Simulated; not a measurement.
System: chalcopyrite AgGaSe2. Method: revPBE (PAW).

Run with plane-wave cutoff 520 eV, 8×8×8 k mesh, Fermi–Dirac smearing 0.01 eV, no spin polarisation, scalar-relativistic PAW data made under PBE.

Shape and atoms are relaxed at each volume.

The direct gap at Γ against volume; x = 100 ln(V/26.538 Å³). One gap is withheld.

```json
[
 {"V (Å³/atom)": "25.477", "x": "-4.08", "gap (eV)": "?"},
 {"V (Å³/atom)": "26.007", "x": "-2.02", "gap (eV)": "0.304"},
 {"V (Å³/atom)": "26.538", "x": "0.00", "gap (eV)": "0.263"},
 {"V (Å³/atom)": "27.069", "x": "1.98", "gap (eV)": "0.225"},
 {"V (Å³/atom)": "27.600", "x": "3.92", "gap (eV)": "0.189"}
]
```

Fit a straight line to the rows shown, give the volume deformation potential and predict the withheld gap.

Means of the 4 rows: x̄ = 0.970, ȳ = 0.2452 eV. Σ(x − x̄)(y − ȳ) = -0.3793 and Σ(x − x̄)² = 19.604, so the slope is -0.0193 eV per unit of x, and dE_g/d ln V = -1.9 eV. At x = -4.08: 0.2452 + (-0.0193) × (-4.08 − (0.970)) = 0.343 eV. The run gives 0.351 eV, 0.008 eV above the line, as the gap changes faster with volume on the compressed side.

Measured, for comparison: band gap 1.83 eV (temperature not stated, no zero-point or thermal correction, direct or pseudo-direct at Γ; as tabulated in Ghosh et al. (2024), arXiv:2401.16805).

Spin–orbit coupling is not included; it splits the top of the valence band and would narrow the gap.
